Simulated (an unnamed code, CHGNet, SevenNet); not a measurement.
## Fluorite CdF2, enthalpy of formation

Reference value: -2.42 eV/atom (measured, 298 K, not corrected to a static lattice; as tabulated in Zhang et al. (2018), doi:10.1038/s41524-018-0065-z).

| level (code) | value (eV/atom) | difference (eV/atom) |
|---|---|---|
| CHGNet 0.3.0 (CHGNet) | -2.381 | +0.039 |
| CHGNet-r²SCAN (CHGNet) | -2.468 | -0.048 |
| SevenNet-l3i5 (SevenNet) | -2.233 | +0.187 |
| LDA (unnamed code) | -2.357 | +0.063 |
| PBE (unnamed code) | -2.175 | +0.245 |
| PBEsol (unnamed code) | -2.171 | +0.249 |
| PBE-D3(BJ) (unnamed code) | -2.189 | +0.231 |
| PBE-D4 (unnamed code) | -2.210 | +0.210 |
| rVV10 (unnamed code) | -2.326 | +0.094 |
| r²SCAN (unnamed code) | -2.496 | -0.076 |
| HSE06 (unnamed code) | -2.316 | +0.104 |
| PBE0 (unnamed code) | -2.329 | +0.091 |

Leaving aside CHGNet 0.3.0, CHGNet-r²SCAN, SevenNet-l3i5, which can be fitted to such values or carry a doubt: Within 0.3 eV/atom: LDA, PBE, PBEsol, PBE-D3(BJ), PBE-D4, rVV10, r²SCAN, HSE06, PBE0. The least costly first-principles kind among them: DFT without exact exchange (LDA, PBE, PBEsol, PBE-D3(BJ), PBE-D4, rVV10, r²SCAN).

The measured value isn't corrected to a static lattice, so vibrations enter the comparison. A second code gives formation enthalpies about 0.08 eV per F atom lower than the unnamed code's here, which leaves LDA the nearest functional to the measured value but changes the order of those behind it.  CHGNet 0.3.0, CHGNet-r²SCAN, SevenNet-l3i5: a reference is a gas molecule, outside the model's training data. CHGNet 0.3.0: the energies of CHGNet 0.3.0 hold corrections fitted to measured formation enthalpies. HSE06, PBE0: hybrids on metals are sensitive to the k mesh and can open a false gap. Values are at the level's own equilibrium cell; PBE0 at the r²SCAN cell. The unnamed code's density-functional and Hartree–Fock values are scalar-relativistic unless marked +SOC, with PAW data made under PBE.

Machine-learned potentials (CHGNet 0.3.0, CHGNet-r²SCAN, SevenNet-l3i5) are trained on DFT data, which may include these solids.

Differences are worked out from the printed values.

The unnamed code is a quantum-chemistry and plane-wave program.
